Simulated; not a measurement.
# AlBH2 (triplet): wave-function methods side by side, cc-pVDZ, part 2 of 2

Gaussian basis; cc-pVDZ, core rule «outside noble gas», up to 6 orbitals frozen. The steps go on from the part before.

## (9) CCSDTQ on ROHF

in.yaml

```yaml
crystal:
  periodic: [false, false, false]
  atoms:
    - {symbol: B, position_ang: [0.000000, 0.000000, 1.051329]}
    - {symbol: Al, position_ang: [0.000000, 0.000000, -0.857484]}
    - {symbol: H, position_ang: [0.000000, 0.000000, 2.234417]}
    - {symbol: H, position_ang: [0.000000, 0.000000, -2.428262]}
basis:
  gaussian: {orbitals: cc-pVDZ}
magnetization: {spin_polarized: false, initial_magnetization: 2}
correlation: {method: ccsdtq, electrons: outside_noble_gas}
```

The run is started by

```bash
dft run in.yaml --threads 2 --pin off --events-out ev --progress --plain --max-ram 16896MiB --backend cuda --devices 0, --max-vram 18GiB
```

Log (excerpt; [...] marks lines left out):

```text
Functional definition: HF
  name "HF"
  cite "Fock, Z. Phys. 61, 126 (1930) doi:10.1007/BF01340294"
  parent pbe
[...]
743 factors; integrals over basis functions are off by at most 1.7e-7 eV
[...]
mean field -7283.10669029 eV, -267.6492342010 hartree, gradient 1.0e-6 eV, S^2 2.000000; 2 other end points of the search recorded, 0 dependent functions left out
[...]
determinant -7283.10669029 eV, -267.6492342010 hartree, with singles and doubles -7287.22725745 eV, -267.8006622511 hartree
determinant -7280.24865841 eV, -267.5442034666 hartree, with singles and doubles -7284.21519690 eV, -267.6899710678 hartree
determinant -7279.92247338 eV, -267.5322163882 hartree, with singles and doubles -7284.04279969 eV, -267.6836355872 hartree
6 core orbitals not correlated: weight in the atoms' cores, before any rotation towards them, 1.000 or more for the frozen orbitals, at most 0.000 for the correlated occupied ones
reference -7283.10669029 eV, -267.6492342010 hartree; 5, 3 occupied and 31, 33 virtual orbitals, 743 factors
second order -3.25862954 eV of doubles, -0.04425277 eV of singles
cycle   1  -3.89062142 eV  change   -5.9e-1 eV  update   7.3e-2
[...]
cycle  17  -4.29722392 eV  change    3.8e-7 eV  update   4.5e-7
Total energy: -7287.40391421 eV, -267.8071542673 hartree
```

Wall time 15 s (1 × H100 (card shared with other runs) with 2 threads of AMD EPYC 7R13, shared host); peak host memory 0.86 GiB.

From the report: correlation -4.2972 eV; T1 0.022; largest double amplitude 0.10.

## (10) CCSDTQ on UHF

Edit in.yaml of step 9 so:

```diff
@@ -9,3 +9,3 @@
   gaussian: {orbitals: cc-pVDZ}
-magnetization: {spin_polarized: false, initial_magnetization: 2}
+magnetization: {spin_polarized: true, initial_magnetization: 2}
 correlation: {method: ccsdtq, electrons: outside_noble_gas}
```

The command is unchanged.

Log (excerpt; [...] marks lines left out):

```text
Functional definition: HF
  name "HF"
  cite "Fock, Z. Phys. 61, 126 (1930) doi:10.1007/BF01340294"
  parent pbe
[...]
743 factors; integrals over basis functions are off by at most 1.7e-7 eV
[...]
mean field -7283.19397366 eV, -267.6524418058 hartree, gradient 3.0e-6 eV, S^2 2.014330; 2 other end points of the search recorded, 0 dependent functions left out
determinant -7283.19397366 eV, -267.6524418058 hartree, with singles and doubles -7287.22931422 eV, -267.8007378362 hartree
determinant -7280.44532870 eV, -267.5514309668 hartree, with singles and doubles -7284.21880990 eV, -267.6901038428 hartree
determinant -7280.05499031 eV, -267.5370862954 hartree, with singles and doubles -7284.04698357 eV, -267.6837893418 hartree
6 core orbitals not correlated: weight in the atoms' cores, before any rotation towards them, 1.000 or more for the frozen orbitals, at most 0.000 for the correlated occupied ones
reference -7283.19397366 eV, -267.6524418058 hartree; 5, 3 occupied and 31, 33 virtual orbitals, 743 factors
second order -3.21068568 eV of doubles, -0.00000000 eV of singles
cycle   1  -3.79582892 eV  change   -5.9e-1 eV  update   7.3e-2
[...]
cycle  17  -4.21023300 eV  change    4.8e-7 eV  update   5.5e-7
Total energy: -7287.40420667 eV, -267.8071650150 hartree
```

It took 16 s on 1 × H100 (card shared with other runs) with 2 threads of AMD EPYC 7R13, shared host; peak host memory 0.87 GiB.

From the report: ⟨S²⟩ of the determinant 2.014 (pure triplet: 2.00); correlation -4.2102 eV; T1 0.019; largest double amplitude 0.10.

## (11) CASSCF and MRCISD+Q, 8 electrons in 10 orbitals

Edit in.yaml of step 10 so:

```diff
@@ -9,3 +9,3 @@
   gaussian: {orbitals: cc-pVDZ}
-magnetization: {spin_polarized: true, initial_magnetization: 2}
-correlation: {method: ccsdtq, electrons: outside_noble_gas}
+magnetization: {spin_polarized: false, initial_magnetization: 2}
+correlation: {method: fic_mrcisd_q, electrons: outside_noble_gas, active_space: {window: {electrons: 8, orbitals: 10}, shells: [{species: Al, l: s, shell: 3}, {species: Al, l: p, shell: 3}, {species: B, l: s, shell: 2}, {species: B, l: p, shell: 2}, {species: H, l: s, shell: 1}]}}
```

The command is unchanged.

Log (excerpt; [...] marks lines left out):

```text
Functional definition: HF
  name "HF"
  cite "Fock, Z. Phys. 61, 126 (1930) doi:10.1007/BF01340294"
  parent pbe
[...]
743 factors; integrals over basis functions are off by at most 1.7e-7 eV
[...]
mean field -7283.10669029 eV, -267.6492342010 hartree, gradient 1.0e-6 eV, S^2 2.000000; 0 other end points of the search recorded, 0 dependent functions left out
reference -7283.10669029 eV, -267.6492342010 hartree; 11, 9 occupied and 31, 33 virtual orbitals, 743 factors
state -7285.05681462 eV, -267.7208999483 hartree
contracted CI cycle   1: correlation 0.00000000 eV, 0.0000000000 hartree, residual 1.07e1 eV
contracted CI cycle   2: correlation -2.13621744 eV, -0.0785045428 hartree, residual 2.23e0 eV
contracted CI cycle   3: correlation -2.22534174 eV, -0.0817798005 hartree, residual 4.74e-1 eV
contracted CI cycle   4: correlation -2.22916700 eV, -0.0819203764 hartree, residual 1.07e-1 eV
contracted CI cycle   5: correlation -2.22935690 eV, -0.0819273551 hartree, residual 2.42e-2 eV
contracted CI cycle   6: correlation -2.22936681 eV, -0.0819277192 hartree, residual 5.85e-3 eV
contracted CI cycle   7: correlation -2.22936734 eV, -0.0819277387 hartree, residual 1.37e-3 eV
contracted CI cycle   8: correlation -2.22936737 eV, -0.0819277398 hartree, residual 3.44e-4 eV
state -7285.05681462 eV, -267.7208999483 hartree; corrected -7287.40307781 eV, -267.8071235302 hartree
Total energy: -7287.40307781 eV, -267.8071235302 hartree
Checks for a lower state left out: starts, orbital_swaps
```

It took 7 s on 1 × H100 (card shared with other runs) with 2 threads of AMD EPYC 7R13, shared host; peak host memory 0.89 GiB.

From the report: 10,928 determinants; active occupations 1.97, 1.97, 1.95, 0.98, 0.98, 0.05, 0.03, 0.03, 0.02, 0.01.

## (12) CASSCF and NEVPT4(SD), 8 electrons in 10 orbitals

in.yaml

```yaml
crystal:
  periodic: [false, false, false]
  atoms:
    - {symbol: B, position_ang: [0.000000, 0.000000, 1.051329]}
    - {symbol: Al, position_ang: [0.000000, 0.000000, -0.857484]}
    - {symbol: H, position_ang: [0.000000, 0.000000, 2.234417]}
    - {symbol: H, position_ang: [0.000000, 0.000000, -2.428262]}
basis:
  gaussian: {orbitals: cc-pVDZ}
magnetization: {spin_polarized: false, initial_magnetization: 2}
correlation: {method: fic_nevpt4_sd, electrons: outside_noble_gas, active_space: {window: {electrons: 8, orbitals: 10}, shells: [{species: Al, l: s, shell: 3}, {species: Al, l: p, shell: 3}, {species: B, l: s, shell: 2}, {species: B, l: p, shell: 2}, {species: H, l: s, shell: 1}]}}
```

Same command.

Log:

```text
Functional definition: HF
  name "HF"
  cite "Fock, Z. Phys. 61, 126 (1930) doi:10.1007/BF01340294"
  parent pbe
  exchange = exact_x
  correlation = 0
743 factors; integrals over basis functions are off by at most 1.7e-7 eV
mean field evaluation 1: about -7282.1661 eV, gradient 1.1e1 eV
mean field evaluation 2: about -7282.1987 eV, gradient 1.1e1 eV
mean field evaluation 4: about -7283.0874 eV, gradient 1.7e0 eV
mean field evaluation 8: about -7283.1067 eV, gradient 3.8e-4 eV
mean field -7283.10669029 eV, -267.6492342010 hartree, gradient 1.0e-6 eV, S^2 2.000000; 0 other end points of the search recorded, 0 dependent functions left out
reference -7283.10669029 eV, -267.6492342010 hartree; 11, 9 occupied and 31, 33 virtual orbitals, 743 factors
state -7285.05681462 eV, -267.7208999483 hartree
state -7285.05681462 eV, -267.7208999483 hartree; corrected -7287.31945063 eV, -267.8040502880 hartree
Total energy: -7287.31945063 eV, -267.8040502880 hartree
Checks for a lower state left out: starts, orbital_swaps
```

Wall time 8 s (1 × H100 (card shared with other runs) with 2 threads of AMD EPYC 7R13, shared host); peak host memory 0.89 GiB.

From the report: 10,928 determinants; active occupations 1.97, 1.97, 1.95, 0.98, 0.98, 0.05, 0.03, 0.03, 0.02, 0.01.

## (13) CASSCF and NEVPT2, 8 electrons in 10 orbitals

in.yaml

```yaml
crystal:
  periodic: [false, false, false]
  atoms:
    - {symbol: B, position_ang: [0.000000, 0.000000, 1.051329]}
    - {symbol: Al, position_ang: [0.000000, 0.000000, -0.857484]}
    - {symbol: H, position_ang: [0.000000, 0.000000, 2.234417]}
    - {symbol: H, position_ang: [0.000000, 0.000000, -2.428262]}
basis:
  gaussian: {orbitals: cc-pVDZ}
magnetization: {spin_polarized: false, initial_magnetization: 2}
correlation: {method: sc_nevpt2, electrons: outside_noble_gas, active_space: {window: {electrons: 8, orbitals: 10}, shells: [{species: Al, l: s, shell: 3}, {species: Al, l: p, shell: 3}, {species: B, l: s, shell: 2}, {species: B, l: p, shell: 2}, {species: H, l: s, shell: 1}]}}
```

The run is started by

```bash
dft run in.yaml --threads 1 --pin off --events-out ev --progress --plain --max-ram 2816MiB --backend cpu
```

Log:

```text
Functional definition: HF
  name "HF"
  cite "Fock, Z. Phys. 61, 126 (1930) doi:10.1007/BF01340294"
  parent pbe
  exchange = exact_x
  correlation = 0
743 factors; integrals over basis functions are off by at most 1.7e-7 eV
mean field evaluation 1: about -7282.1661 eV, gradient 1.1e1 eV
mean field evaluation 2: about -7282.1987 eV, gradient 1.1e1 eV
mean field evaluation 4: about -7283.0875 eV, gradient 1.7e0 eV
mean field evaluation 8: about -7283.1067 eV, gradient 3.8e-4 eV
mean field -7283.10669029 eV, -267.6492342010 hartree, gradient 1.0e-6 eV, S^2 2.000000; 0 other end points of the search recorded, 0 dependent functions left out
reference -7283.10669029 eV, -267.6492342010 hartree; 11, 9 occupied and 31, 33 virtual orbitals, 743 factors
state -7285.05681462 eV, -267.7208999483 hartree
state -7285.05681462 eV, -267.7208999483 hartree; corrected -7286.73406628 eV, -267.7825378101 hartree
Total energy: -7286.73406628 eV, -267.7825378101 hartree
Checks for a lower state left out: starts, orbital_swaps
```

It took 3.9 s on 1 thread of AMD EPYC 7R13, shared host.

From the report: 10,928 determinants; active occupations 1.97, 1.97, 1.95, 0.98, 0.98, 0.05, 0.03, 0.03, 0.02, 0.01.

## (14) Natural occupations

Natural occupations of the CASSCF valence state about the gap (report; correlated orbitals 1 to 10): 1.975, 1.972, 1.955, 0.981, 0.981, 0.052, 0.025, 0.025, 0.021, 0.014. The count of effectively unpaired electrons, Σ n²(2 − n)², is 2.03; a single determinant of this spin has 2.

## (15) All levels against the top one

The yardstick is UCCSDTQ, where the cluster series has nearly closed. Rows without a time come out of other runs: HF, MP2 and CCSD of CCSD(T), CCSDT of CCSDT(Q), CASSCF and MRCISD of the multireference runs. The times of RCCSD(T), UCCSD(T) include forces.

Differences are taken before rounding.

```csv
method,energy from the lowest RHF (meV),from UCCSDTQ (meV),time
RHF,0.0,+4297.6,
UHF,-87.3,+4210.3,
RMP2,-3302.9,+994.7,
UMP2,-3298.0,+999.6,
CISD,-3897.4,+400.1,1.1 s
RCCSD,-4120.7,+176.9,
UCCSD,-4122.8,+174.8,
RCCSD(T),-4252.7,+44.9,2.2 s
UCCSD(T),-4252.7,+44.9,2.1 s
BCCD(T),-4252.2,+45.3,1.5 s
RCCSDT,-4288.1,+9.4,
UCCSDT,-4288.5,+9.0,
RCCSDT(Q),-4296.1,+1.4,9.5 s
UCCSDT(Q),-4296.7,+0.8,8.5 s
RCCSDTQ,-4297.3,+0.3,15 s (GPU)
UCCSDTQ,-4297.6,0,16 s (GPU)
CASSCF valence,-1950.2,+2347.4,
NEVPT2 valence,-3627.4,+670.1,3.9 s
NEVPT4(SD) valence,-4212.8,+84.8,8 s (GPU)
MRCISD valence,-4179.5,+118.0,
MRCISD+Q valence,-4296.4,+1.1,7 s (GPU)
```

Some runs used a GPU and others CPU threads alone; cost is compared among the CPU runs only.

Among the levels timed on like hardware, those that no quicker one beats, quickest first: CISD (1.1 s, +400.1 meV); BCCD(T) (1.5 s, +45.3 meV); UCCSD(T) (2.1 s, +44.9 meV); RCCSD(T) (2.2 s, +44.9 meV); UCCSDT(Q) (8.5 s, +0.8 meV).

With the free atoms at the same levels and basis (separate runs), the atomisation energy is 8.087 eV at UCCSDTQ, 8.064 eV at RCCSD(T), 8.062 eV at UCCSD(T), 6.910 eV at RHF.

## (16) What came out

What follows sums up all 2 parts.

| quantity | value |
| --- | --- |
| UCCSDTQ below the RHF energy | -4.2976 eV |
| RMP2 from UCCSDTQ | +994.7 meV |
| UMP2 from UCCSDTQ | +999.6 meV |
| RCCSD from UCCSDTQ | +176.9 meV |
| RCCSD(T) from UCCSDTQ | +44.9 meV |
| UCCSD(T) from UCCSDTQ | +44.9 meV |
| RCCSDT(Q) from UCCSDTQ | +1.4 meV |
| UCCSDT(Q) from UCCSDTQ | +0.8 meV |
| NEVPT2 valence from UCCSDTQ | +670.1 meV |
| NEVPT4(SD) valence from UCCSDTQ | +84.8 meV |
| MRCISD+Q valence from UCCSDTQ | +1.1 meV |
| levels within 1 kcal/mol (43 meV) | RCCSDT, UCCSDT, RCCSDT(Q), UCCSDT(Q), RCCSDTQ, MRCISD+Q valence |
| T1 diagnostic | 0.021 |
| effectively unpaired electrons | 2.03 |

What this shows: RCCSD(T) lands +44.9 meV from the yardstick (1.0 % of the correlation energy). One determinant dominates. Of the multireference levels listed MRCISD+Q valence comes nearest in total energy (+1.1 meV), which doesn't show that its space is the better one. These misses are within one basis, not against nature; the frozen cores of restricted and unrestricted runs differ, which can shift their rows.

UCCSDT(Q) reaches 0.8 meV from the reference in 8.5 s; the quickest level in the cost chart, CISD, takes 1.1 s and misses by 400.1 meV.
